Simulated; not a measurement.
PtS2:
```cif
data_PtS2
_chemical_formula_sum 'Pt1 S2'
_space_group_name_H-M_alt 'P-3m1'
_space_group_IT_number 164
_space_group_name_Hall '-P 3 2"'
_cell_length_a 3.58278
_cell_length_b 3.58278
_cell_length_c 4.66838
_cell_angle_alpha 90.000
_cell_angle_beta 90.000
_cell_angle_gamma 120.000
loop_
_atom_site_label
_atom_site_type_symbol
_atom_site_symmetry_multiplicity
_atom_site_Wyckoff_symbol
_atom_site_fract_x
_atom_site_fract_y
_atom_site_fract_z
_atom_site_occupancy
Pt1 Pt 1 a 0.00000 0.00000 0.00000 1
S1 S 2 d 0.33333 0.66667 0.25841 1
```

Relaxed with PBE+D3(BJ). The unnamed program at the PBE+D3(BJ) level (PAW) gives no gap.

Task: What gap does HSE06 give on the same cell (PAW)?

Result: 0.60 eV. The hybrid was solved on a coarser mesh and at special points; its gap is the smallest among all of these. On such a mesh it can open a false gap in a semimetal.

```csv
k,v1 PBE+D3(BJ),c1 PBE+D3(BJ),v1 HSE06,c1 HSE06
Γ,0.00,1.13,0.00,1.60
A,-1.57,2.21,?,?
K,-1.94,0.13,-2.48,0.60
H,-2.60,1.95,?,?
M,-3.00,0.71,?,?
L,-1.58,0.74,?,?
```

Task: Top valence (v1) and lowest conduction level (c1) in eV from each method's valence maximum (which need not be a listed point): supply the withheld HSE06 values.

Result: 
- M, v1 HSE06: -3.54
- M, c1 HSE06: 1.25
- H, v1 HSE06: -3.40
- H, c1 HSE06: 2.61
- A, v1 HSE06: -2.00
- A, c1 HSE06: 2.83
- L, v1 HSE06: -1.82
- L, c1 HSE06: 1.21

Cost on shared cores: the PBE+D3(BJ) run (SCF on a 13×13×9 mesh, then bands and DOS) very roughly 22 core-seconds, the HSE06 run (SCF on 7×7×5, then a few points) around 110 core-seconds (rough); the tasks are unlike.

The cell was relaxed with PBE+D3(BJ) under the symmetry of its start; of distortions, only those at the zone centre were tested. The run is not spin-polarised. The measured gap is 0.70 eV (bulk, cited; temperature not stated; as given in Two-dimensional noble-metal chalcogenides and phosphochalcogenides, Angew. Chem. Int. Ed. (2020), anie201914886, PMC7463173), which this level misses. Scalar-relativistic: spin–orbit coupling is off unless named, which matters more the heavier the elements.

Potentials: the later of the program's two PAW sets.
